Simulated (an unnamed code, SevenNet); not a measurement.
# Formation enthalpy of antifluorite Mg₂Si: levels of theory against measurement

Reference value: -0.269 eV/atom (measured, 298 K, copied from a table, unchecked, not corrected to a static lattice; as tabulated in Wang et al. (2021), doi:10.1038/s41598-021-94550-5).

Question: What do SevenNet-0, PBE, PBE-D4, HSE06, Hartree–Fock give, and how far is each from the reference?

Answer: 
| level (code) | value (eV/atom) | difference (eV/atom) |
|---|---|---|
| SevenNet-0 | -0.108 | +0.161 |
| PBE (unnamed code) | -0.159 | +0.110 |
| PBE-D4 (unnamed code) | -0.213 | +0.056 |
| HSE06 (unnamed code) | -0.189 | +0.080 |
| Hartree–Fock (unnamed code) | -0.364 | -0.095 |

Once the reference is moved by up to 0.100 eV/atom (a margin picked here for doubts on the reference and the settings, and for temperature and zero-point motion) and values within 0.010 eV/atom count as equal, the nearest can be PBE-D4 (+0.056 eV/atom), HSE06 (+0.080 eV/atom), Hartree–Fock (-0.095 eV/atom) or PBE (+0.110 eV/atom).

The measured value isn't corrected to a static lattice, so vibrations enter the comparison.  HSE06: exact exchange on metals is sensitive to the k mesh and can open a false gap. Each level is taken at its own relaxed cell. PBE-D4: the runs warned that a distance lies near a switch of the dispersion term, which can move the cell. The unnamed code's density-functional and Hartree–Fock values are scalar-relativistic unless marked +SOC, with PAW data made under PBE.

Machine-learned potentials (SevenNet-0) are trained on DFT data: a solid inside that data is no test of them.

Differences are worked out from the printed values.

The unnamed code is an electronic-structure program.
